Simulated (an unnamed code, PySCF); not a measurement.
Grey tin (α-Sn), bulk modulus B0

Reference value: 42.8 GPa (measured, 0 K value with the zero-point phonon effect removed; as tabulated in Mejia-Rodriguez and Trickey (2018), arXiv:1807.09216).

**Question.** Put these levels in order of the bulk modulus B0 that they give for grey tin (α-Sn), smallest first: HSE06 (unnamed code), MP2 (PySCF), PBE+SOC (unnamed code).

**Answer.** PBE+SOC (35.5 GPa), HSE06 (43.7 GPa), MP2 (47.3 GPa)

Unless a cell is named, each level is at its own relaxed cell (PBE+SOC 36.85, HSE06 35.22, MP2 33.45 Å³/atom).

Errors against the reference: PBE+SOC -17.1 %, HSE06 +2.1 %, MP2 +10.5 %.

A ± on a computed value is a rough bar: the spread of its extrapolation, a floor set from checks against published values, or a statistical error. Each level is taken at its own relaxed cell. Cutoffs and k meshes differ between the levels. The unnamed code's density-functional and Hartree–Fock values are scalar-relativistic unless marked +SOC, with PAW data made under PBE.

Differences are worked out from the printed values.
